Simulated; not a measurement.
# MgHF (singlet): PBE, r2SCAN, PBE0, B3LYP over a scan of the scale of all distances, 6-31G

Aim: run MgHF (singlet) with these functionals over a scan of the scale of all distances, and hold them against the top wave-function level at the same points.

Computed with an electronic-structure code, Gaussian basis. Level: 6-31G, all electrons in the functionals.

To be run: PBE, r2SCAN, PBE0, B3LYP, at 0.879; 1.000; 1.119; 1.315; 1.503; 1.773; 2.020; 2.357.

31 further runs of the same task are left out: 13 for a known fault of the program, 13 that didn't finish, 5 set aside as unsound or not needed.

### 1 The system

The geometry derives from a PBE0/def2-TZVP stationary point (not a proven minimum). All distances are scaled together.

3 atoms, charge 0, spin multiplicity 1.

Atoms are counted from 1 here; the program's logs count them from 0.

Bond lengths: F1–Mg2 1.756 Å, Mg2–H3 1.688 Å. Angles: F1–Mg2–H3 180.0°.

No dispersion term is added. B3LYP takes the VWN-RPA correlation.

The geometry shown and the zero of energy belong to the point 1.000. The yardstick, FCI, and other wave-function levels (R restricted, U unrestricted, valence and pair active spaces) come from earlier runs.

### 2 PBE, 0.879

File in.yaml:

```yaml
crystal:
  periodic: [false, false, false]
  atoms:
    - {symbol: F, position_ang: [0.000000, 0.000000, 1.523395]}
    - {symbol: Mg, position_ang: [0.000000, 0.000000, -0.019953]}
    - {symbol: H, position_ang: [0.000000, 0.000000, -1.503442]}
basis:
  gaussian: {orbitals: 6-31G}
hamiltonian: {xc: {name: PBE}}
output: {orbitals: {seedname: orbitals}}
```

Run with:

```
$ dft run in.yaml --threads 1 --pin off --events-out ev --progress --plain --max-ram 2393MiB
```

The program printed, cut to the lines that bear on the results:

```text
Functional definition: PBE
  name "PBE"
  cite "Perdew, Burke & Ernzerhof, Phys. Rev. Lett. 77, 3865 (1996) doi:10.1103/PhysRevLett.77.3865"
  parent pbe
[...]
244 factors; integrals over basis functions are off by at most 1.7e-4 eV
[...]
mean field -8170.20403992 eV, -300.2494605037 hartree, gradient 1.1e-5 eV, S^2 0.000000; 0 other end points of the search recorded, 0 dependent functions left out
reference -8170.20408636 eV, -300.2494622106 hartree; 11, 11 occupied and 13, 13 virtual orbitals, 244 factors
Total energy: -8170.20408636 eV, -300.2494622106 hartree
```

Run time: 0.36 s. Hardware: 1 thread of Arm Neoverse V2, shared host.

### 3 PBE, 1.000

File in.yaml:

```yaml
crystal:
  periodic: [false, false, false]
  atoms:
    - {symbol: F, position_ang: [0.000000, 0.000000, 1.733100]}
    - {symbol: Mg, position_ang: [0.000000, 0.000000, -0.022700]}
    - {symbol: H, position_ang: [0.000000, 0.000000, -1.710400]}
basis:
  gaussian: {orbitals: 6-31G}
hamiltonian: {xc: {name: PBE}}
output: {orbitals: {seedname: orbitals}}
```

Launched as before.

The program printed, cut to the lines that bear on the results:

```text
Functional definition: PBE
  name "PBE"
  cite "Perdew, Burke & Ernzerhof, Phys. Rev. Lett. 77, 3865 (1996) doi:10.1103/PhysRevLett.77.3865"
  parent pbe
[...]
244 factors; integrals over basis functions are off by at most 2.3e-4 eV
[...]
mean field -8171.43702057 eV, -300.2947717069 hartree, gradient 1.1e-5 eV, S^2 0.000000; 0 other end points of the search recorded, 0 dependent functions left out
reference -8171.43706715 eV, -300.2947734187 hartree; 11, 11 occupied and 13, 13 virtual orbitals, 244 factors
Total energy: -8171.43706715 eV, -300.2947734187 hartree
```

Wall time 0.36 s (1 thread of Arm Neoverse V2, shared host).

### 4 PBE, 1.119

File in.yaml:

```yaml
crystal:
  periodic: [false, false, false]
  atoms:
    - {symbol: F, position_ang: [0.000000, 0.000000, 1.939339]}
    - {symbol: Mg, position_ang: [0.000000, 0.000000, -0.025401]}
    - {symbol: H, position_ang: [0.000000, 0.000000, -1.913938]}
basis:
  gaussian: {orbitals: 6-31G}
hamiltonian: {xc: {name: PBE}}
output: {orbitals: {seedname: orbitals}}
```

Same command.

The program printed, cut to the lines that bear on the results:

```text
Functional definition: PBE
  name "PBE"
  cite "Perdew, Burke & Ernzerhof, Phys. Rev. Lett. 77, 3865 (1996) doi:10.1103/PhysRevLett.77.3865"
  parent pbe
[...]
242 factors; integrals over basis functions are off by at most 2.8e-4 eV
[...]
mean field -8171.12659673 eV, -300.2833638414 hartree, gradient 1.9e-5 eV, S^2 0.000000; 0 other end points of the search recorded, 0 dependent functions left out
reference -8171.12664326 eV, -300.2833655511 hartree; 11, 11 occupied and 13, 13 virtual orbitals, 242 factors
Total energy: -8171.12664326 eV, -300.2833655511 hartree
```

Run time: 0.36 s. Hardware: 1 thread of Arm Neoverse V2, shared host.

From 1.000: +30.0 kJ/mol.

### 5 PBE, 1.315

File in.yaml:

```yaml
crystal:
  periodic: [false, false, false]
  atoms:
    - {symbol: F, position_ang: [0.000000, 0.000000, 2.279027]}
    - {symbol: Mg, position_ang: [0.000000, 0.000000, -0.029851]}
    - {symbol: H, position_ang: [0.000000, 0.000000, -2.249176]}
basis:
  gaussian: {orbitals: 6-31G}
magnetization: {spin_polarized: true, initial_magnetization: 0}
hamiltonian: {xc: {name: PBE}}
output: {orbitals: {seedname: orbitals}}
```

Launched as before.

The program printed, cut to the lines that bear on the results:

```text
Functional definition: PBE
  name "PBE"
  cite "Perdew, Burke & Ernzerhof, Phys. Rev. Lett. 77, 3865 (1996) doi:10.1103/PhysRevLett.77.3865"
  parent pbe
[...]
240 factors; integrals over basis functions are off by at most 3.7e-4 eV
[...]
mean field -8169.56472726 eV, -300.2259661971 hartree, gradient 2.2e-5 eV, S^2 0.000000; 0 other end points of the search recorded, 0 dependent functions left out
reference -8169.56477397 eV, -300.2259679134 hartree; 11, 11 occupied and 13, 13 virtual orbitals, 240 factors
Total energy: -8169.56477397 eV, -300.2259679134 hartree
```

It took 0.6 s on 1 thread of Arm Neoverse V2, shared host.

From the report: ⟨S²⟩ of the determinant 0.000 (pure singlet: 0.00).

From 1.000: +180.6 kJ/mol.

### 6 PBE, 1.503

File in.yaml:

```yaml
crystal:
  periodic: [false, false, false]
  atoms:
    - {symbol: F, position_ang: [0.000000, 0.000000, 2.604849]}
    - {symbol: Mg, position_ang: [0.000000, 0.000000, -0.034118]}
    - {symbol: H, position_ang: [0.000000, 0.000000, -2.570731]}
basis:
  gaussian: {orbitals: 6-31G}
magnetization: {spin_polarized: true, initial_magnetization: 0}
hamiltonian: {xc: {name: PBE}}
output: {orbitals: {seedname: orbitals}}
```

Launched as before.

The program printed, cut to the lines that bear on the results:

```text
Functional definition: PBE
  name "PBE"
  cite "Perdew, Burke & Ernzerhof, Phys. Rev. Lett. 77, 3865 (1996) doi:10.1103/PhysRevLett.77.3865"
  parent pbe
[...]
239 factors; integrals over basis functions are off by at most 4.3e-4 eV
[...]
mean field -8167.92486653 eV, -300.1657024265 hartree, gradient 1.6e-5 eV, S^2 0.000000; 12 other end points of the search recorded, 0 dependent functions left out
reference -8167.92491111 eV, -300.1657040651 hartree; 11, 11 occupied and 13, 13 virtual orbitals, 239 factors
Total energy: -8167.92491111 eV, -300.1657040651 hartree
```

Run time: 3 s. Hardware: 1 thread of Arm Neoverse V2, shared host.

From the report: ⟨S²⟩ of the determinant 0.000 (pure singlet: 0.00).

From 1.000: +338.9 kJ/mol.

### 7 PBE, 1.773

File in.yaml:

```yaml
crystal:
  periodic: [false, false, false]
  atoms:
    - {symbol: F, position_ang: [0.000000, 0.000000, 3.072786]}
    - {symbol: Mg, position_ang: [0.000000, 0.000000, -0.040247]}
    - {symbol: H, position_ang: [0.000000, 0.000000, -3.032539]}
basis:
  gaussian: {orbitals: 6-31G}
magnetization: {spin_polarized: true, initial_magnetization: 0}
hamiltonian: {xc: {name: PBE}}
output: {orbitals: {seedname: orbitals}}
```

Launched as before.

The program printed, cut to the lines that bear on the results:

```text
Functional definition: PBE
  name "PBE"
  cite "Perdew, Burke & Ernzerhof, Phys. Rev. Lett. 77, 3865 (1996) doi:10.1103/PhysRevLett.77.3865"
  parent pbe
[...]
239 factors; integrals over basis functions are off by at most 4.5e-4 eV
[...]
mean field -8166.23097851 eV, -300.1034531900 hartree, gradient 7.7e-6 eV, S^2 0.668042; 12 other end points of the search recorded, 0 dependent functions left out
reference -8166.23102126 eV, -300.1034547611 hartree; 11, 11 occupied and 13, 13 virtual orbitals, 239 factors
Total energy: -8166.23102126 eV, -300.1034547611 hartree
```

It took 4 s on 1 thread of Arm Neoverse V2, shared host.

From the report: ⟨S²⟩ of the determinant 0.668 (pure singlet: 0.00). The determinant is far from a pure spin state, so its energy mixes those of several spin states (harmless only where they are near-degenerate, as at dissociation).

From 1.000: +502.3 kJ/mol.

### 8 PBE, 2.020

File in.yaml:

```yaml
crystal:
  periodic: [false, false, false]
  atoms:
    - {symbol: F, position_ang: [0.000000, 0.000000, 3.500862]}
    - {symbol: Mg, position_ang: [0.000000, 0.000000, -0.045854]}
    - {symbol: H, position_ang: [0.000000, 0.000000, -3.455008]}
basis:
  gaussian: {orbitals: 6-31G}
magnetization: {spin_polarized: true, initial_magnetization: 0}
hamiltonian: {xc: {name: PBE}}
output: {orbitals: {seedname: orbitals}}
```

Launched as before.

The program printed, cut to the lines that bear on the results:

```text
Functional definition: PBE
  name "PBE"
  cite "Perdew, Burke & Ernzerhof, Phys. Rev. Lett. 77, 3865 (1996) doi:10.1103/PhysRevLett.77.3865"
  parent pbe
[...]
239 factors; integrals over basis functions are off by at most 4.5e-4 eV
[...]
mean field -8165.57347073 eV, -300.0792902248 hartree, gradient 6.3e-6 eV, S^2 0.947114; 13 other end points of the search recorded, 0 dependent functions left out
reference -8165.57351614 eV, -300.0792918938 hartree; 11, 11 occupied and 13, 13 virtual orbitals, 239 factors
Total energy: -8165.57351614 eV, -300.0792918938 hartree
```

It took 4.1 s on 1 thread of Arm Neoverse V2, shared host.

From the report: ⟨S²⟩ of the determinant 0.947 (pure singlet: 0.00). The determinant is far from a pure spin state, so its energy mixes those of several spin states (harmless only where they are near-degenerate, as at dissociation).

From 1.000: +565.7 kJ/mol.

### 9 PBE, 2.357

File in.yaml:

```yaml
crystal:
  periodic: [false, false, false]
  atoms:
    - {symbol: F, position_ang: [0.000000, 0.000000, 4.084917]}
    - {symbol: Mg, position_ang: [0.000000, 0.000000, -0.053504]}
    - {symbol: H, position_ang: [0.000000, 0.000000, -4.031413]}
basis:
  gaussian: {orbitals: 6-31G}
magnetization: {spin_polarized: true, initial_magnetization: 0}
hamiltonian: {xc: {name: PBE}}
output: {orbitals: {seedname: orbitals}}
```

Launched as before.

The program printed, cut to the lines that bear on the results:

```text
Functional definition: PBE
  name "PBE"
  cite "Perdew, Burke & Ernzerhof, Phys. Rev. Lett. 77, 3865 (1996) doi:10.1103/PhysRevLett.77.3865"
  parent pbe
[...]
240 factors; integrals over basis functions are off by at most 3.8e-4 eV
[...]
mean field -8165.21563329 eV, -300.0661399414 hartree, gradient 9.5e-7 eV, S^2 0.996351; 15 other end points of the search recorded, 0 dependent functions left out
reference -8165.21567530 eV, -300.0661414855 hartree; 11, 11 occupied and 13, 13 virtual orbitals, 240 factors
Total energy: -8165.21567530 eV, -300.0661414855 hartree
```

Wall time 6 s (1 thread of Arm Neoverse V2, shared host).

From the report: ⟨S²⟩ of the determinant 0.996 (pure singlet: 0.00). The determinant is far from a pure spin state, so its energy mixes those of several spin states (harmless only where they are near-degenerate, as at dissociation).

From 1.000: +600.3 kJ/mol.

### 10 r2SCAN, 0.879

File in.yaml:

```yaml
crystal:
  periodic: [false, false, false]
  atoms:
    - {symbol: F, position_ang: [0.000000, 0.000000, 1.523395]}
    - {symbol: Mg, position_ang: [0.000000, 0.000000, -0.019953]}
    - {symbol: H, position_ang: [0.000000, 0.000000, -1.503442]}
basis:
  gaussian: {orbitals: 6-31G}
hamiltonian: {xc: {name: r2SCAN}}
output: {forces: true}
```

Launched as before.

The program printed, cut to the lines that bear on the results:

```text
Functional definition: r2SCAN
  name "r2SCAN"
  cite "Furness, Kaplan, Ning, Perdew & Sun, J. Phys. Chem. Lett. 11, 8208 (2020) doi:10.1021/acs.jpclett.0c02405"
  cite "Furness, Kaplan, Ning, Perdew & Sun, J. Phys. Chem. Lett. 11, 9248 (2020) doi:10.1021/acs.jpclett.0c03077"
  parent r2scan
[...]
244 factors; integrals over basis functions are off by at most 1.7e-4 eV
[...]
reference -8174.52685875 eV, -300.4083211658 hartree; 11, 11 occupied and 13, 13 virtual orbitals, 244 factors
Total energy: -8174.52685875 eV, -300.4083211658 hartree
Atom 0 at     0.000000     0.000000     1.523395 Å, force     0.000000     0.000000     8.860098 eV/Å
Atom 1 at     0.000000     0.000000    -0.019953 Å, force    -0.000000    -0.000000    -5.599158 eV/Å
Atom 2 at     0.000000     0.000000    -1.503442 Å, force     0.000000     0.000000    -3.260940 eV/Å
Dipole moment:     0.000000     0.000000    -0.220961 e Å
```

Wall time 1.1 s (1 thread of Arm Neoverse V2, shared host).

### 11 r2SCAN, 1.000

File in.yaml:

```yaml
crystal:
  periodic: [false, false, false]
  atoms:
    - {symbol: F, position_ang: [0.000000, 0.000000, 1.733100]}
    - {symbol: Mg, position_ang: [0.000000, 0.000000, -0.022700]}
    - {symbol: H, position_ang: [0.000000, 0.000000, -1.710400]}
basis:
  gaussian: {orbitals: 6-31G}
hamiltonian: {xc: {name: r2SCAN}}
output: {forces: true}
```

The command is unchanged.

The program printed, cut to the lines that bear on the results:

```text
Functional definition: r2SCAN
  name "r2SCAN"
  cite "Furness, Kaplan, Ning, Perdew & Sun, J. Phys. Chem. Lett. 11, 8208 (2020) doi:10.1021/acs.jpclett.0c02405"
  cite "Furness, Kaplan, Ning, Perdew & Sun, J. Phys. Chem. Lett. 11, 9248 (2020) doi:10.1021/acs.jpclett.0c03077"
  parent r2scan
[...]
244 factors; integrals over basis functions are off by at most 2.3e-4 eV
[...]
reference -8175.68004304 eV, -300.4506999069 hartree; 11, 11 occupied and 13, 13 virtual orbitals, 244 factors
Total energy: -8175.68004304 eV, -300.4506999069 hartree
Atom 0 at     0.000000     0.000000     1.733100 Å, force    -0.000000     0.000000     0.421115 eV/Å
Atom 1 at     0.000000     0.000000    -0.022700 Å, force     0.000000    -0.000000    -0.201203 eV/Å
Atom 2 at     0.000000     0.000000    -1.710400 Å, force    -0.000000     0.000000    -0.219913 eV/Å
Dipole moment:    -0.000000    -0.000000    -0.281609 e Å
```

It took 1.1 s on 1 thread of Arm Neoverse V2, shared host.

### 12 r2SCAN, 1.119

File in.yaml:

```yaml
crystal:
  periodic: [false, false, false]
  atoms:
    - {symbol: F, position_ang: [0.000000, 0.000000, 1.939339]}
    - {symbol: Mg, position_ang: [0.000000, 0.000000, -0.025401]}
    - {symbol: H, position_ang: [0.000000, 0.000000, -1.913938]}
basis:
  gaussian: {orbitals: 6-31G}
hamiltonian: {xc: {name: r2SCAN}}
```

Same command.

The program printed, cut to the lines that bear on the results:

```text
Functional definition: r2SCAN
  name "r2SCAN"
  cite "Furness, Kaplan, Ning, Perdew & Sun, J. Phys. Chem. Lett. 11, 8208 (2020) doi:10.1021/acs.jpclett.0c02405"
  cite "Furness, Kaplan, Ning, Perdew & Sun, J. Phys. Chem. Lett. 11, 9248 (2020) doi:10.1021/acs.jpclett.0c03077"
  parent r2scan
[...]
242 factors; integrals over basis functions are off by at most 2.8e-4 eV
[...]
mean field -8175.28754780 eV, -300.4362759729 hartree, gradient 2.7e-5 eV, S^2 0.000000; 0 other end points of the search recorded, 0 dependent functions left out
reference -8175.28756452 eV, -300.4362765873 hartree; 11, 11 occupied and 13, 13 virtual orbitals, 242 factors
Total energy: -8175.28756452 eV, -300.4362765873 hartree
```

Run time: 0.9 s. Hardware: 1 thread of Arm Neoverse V2, shared host.

From 1.000: +37.9 kJ/mol.

### 13 r2SCAN, 1.315

File in.yaml:

```yaml
crystal:
  periodic: [false, false, false]
  atoms:
    - {symbol: F, position_ang: [0.000000, 0.000000, 2.279027]}
    - {symbol: Mg, position_ang: [0.000000, 0.000000, -0.029851]}
    - {symbol: H, position_ang: [0.000000, 0.000000, -2.249176]}
basis:
  gaussian: {orbitals: 6-31G}
magnetization: {spin_polarized: true, initial_magnetization: 0}
hamiltonian: {xc: {name: r2SCAN}}
```

The command is unchanged.

The program printed, cut to the lines that bear on the results:

```text
Functional definition: r2SCAN
  name "r2SCAN"
  cite "Furness, Kaplan, Ning, Perdew & Sun, J. Phys. Chem. Lett. 11, 8208 (2020) doi:10.1021/acs.jpclett.0c02405"
  cite "Furness, Kaplan, Ning, Perdew & Sun, J. Phys. Chem. Lett. 11, 9248 (2020) doi:10.1021/acs.jpclett.0c03077"
  parent r2scan
[...]
240 factors; integrals over basis functions are off by at most 3.7e-4 eV
[...]
mean field -8173.59608282 eV, -300.3741157812 hartree, gradient 2.4e-5 eV, S^2 0.000000; 1 other end points of the search recorded, 0 dependent functions left out
reference -8173.59610817 eV, -300.3741167127 hartree; 11, 11 occupied and 13, 13 virtual orbitals, 240 factors
Total energy: -8173.59610817 eV, -300.3741167127 hartree
```

Wall time 1.6 s (1 thread of Arm Neoverse V2, shared host).

From the report: ⟨S²⟩ of the determinant 0.000 (pure singlet: 0.00).

From 1.000: +201.1 kJ/mol.

### 14 r2SCAN, 1.503

File in.yaml:

```yaml
crystal:
  periodic: [false, false, false]
  atoms:
    - {symbol: F, position_ang: [0.000000, 0.000000, 2.604849]}
    - {symbol: Mg, position_ang: [0.000000, 0.000000, -0.034118]}
    - {symbol: H, position_ang: [0.000000, 0.000000, -2.570731]}
basis:
  gaussian: {orbitals: 6-31G}
magnetization: {spin_polarized: true, initial_magnetization: 0}
hamiltonian: {xc: {name: r2SCAN}}
```

Launched as before.

The program printed, cut to the lines that bear on the results:

```text
Functional definition: r2SCAN
  name "r2SCAN"
  cite "Furness, Kaplan, Ning, Perdew & Sun, J. Phys. Chem. Lett. 11, 8208 (2020) doi:10.1021/acs.jpclett.0c02405"
  cite "Furness, Kaplan, Ning, Perdew & Sun, J. Phys. Chem. Lett. 11, 9248 (2020) doi:10.1021/acs.jpclett.0c03077"
  parent r2scan
[...]
239 factors; integrals over basis functions are off by at most 4.3e-4 eV
[...]
mean field -8171.84591164 eV, -300.3097981766 hartree, gradient 2.0e-5 eV, S^2 0.137935; 9 other end points of the search recorded, 0 dependent functions left out
reference -8171.84593492 eV, -300.3097990322 hartree; 11, 11 occupied and 13, 13 virtual orbitals, 239 factors
Total energy: -8171.84593492 eV, -300.3097990322 hartree
```

It took 6 s on 1 thread of Arm Neoverse V2, shared host.

From the report: ⟨S²⟩ of the determinant 0.138 (pure singlet: 0.00).

From 1.000: +369.9 kJ/mol.

(Continued in part 2 of 3.)
